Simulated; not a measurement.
With PBE (plane waves, PAW), TlCl in the CsCl type structure (Pm-3m) relaxes to a = 3.900 Å. Its formation energy from the elements is -0.98 eV/atom, with no fitted shifts.

It is gapped at this level: 2.20 eV (direct). The valence maximum lies at X and the conduction minimum at X (3 equivalent valleys). Electrons at the band edge weigh 0.18, 0.31, 0.31 mₑ (principal values). The hole mass is 0.31, 0.64, 0.64 mₑ (principal values).

The bulk modulus is 22.1 GPa.

Measured, for comparison: ΔH_f (eV/atom) -1.06 [room temperature; 298 K; as given in Amanda Wang, Ryan Kingsbury, Matthew McDermott et al., Scientific Reports (2021), doi:10.1038/s41598-021-94550-5] against -0.98. The calculation is for a static lattice.

Symmetry was held in the PBE relaxation. The references are the lowest solids computed at this level, not always the standard phases (solids in place of the gases). Spin–orbit coupling is left out wherever it is not named.

Potentials: the later of the program's two PAW sets.
